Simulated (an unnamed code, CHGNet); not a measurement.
## C axis length of 1T (CdI2-type) SnS2: levels of theory against measurement

Reference value: 5.893 Å (measured, room temperature, no zero-point or thermal correction; as tabulated in Lima et al. (2018), arXiv:1803.05430).

```json
[
 {"level (code)": "CHGNet 0.3.0 (CHGNet)", "value (Å)": "6.331", "difference (%)": "+7.43"},
 {"level (code)": "LDA (unnamed code)", "value (Å)": "5.700", "difference (%)": "-3.28"},
 {"level (code)": "PBE (unnamed code)", "value (Å)": "6.983", "difference (%)": "+18.5"},
 {"level (code)": "rVV10 (unnamed code)", "value (Å)": "5.836", "difference (%)": "-0.97"},
 {"level (code)": "HSE06 (unnamed code)", "value (Å)": "6.741", "difference (%)": "+14.4"}
]
```

The reference is not for a static lattice or low temperature, so close values are not ranked against it. Off by more than 1.75 % (a bound picked here): CHGNet 0.3.0 (+7.43 %), LDA (-3.28 %), PBE (+18.5 %), HSE06 (+14.4 %). The very large misses of PBE and HSE06 are for the same 1T structure: without a dispersion term, these levels bind the layers far too weakly, so the spacing between them comes out too wide.

The reference has no zero-point or thermal correction, while the calculations are for a static lattice, so the differences are not the levels' errors alone. A static lattice is as a rule a little smaller than the measured one.  LDA, PBE, HSE06: the cell comes from a level without a dispersion term, which matters for the spacing of layers, chains or molecules. Cutoffs and k meshes differ between the levels. The unnamed code's density-functional and Hartree–Fock values are scalar-relativistic unless marked +SOC, with PAW data made under PBE.

Machine-learned potentials (CHGNet 0.3.0) are trained on DFT data, which may include these solids.

Differences are worked out from the printed values.

The unnamed code is a first-principles code.
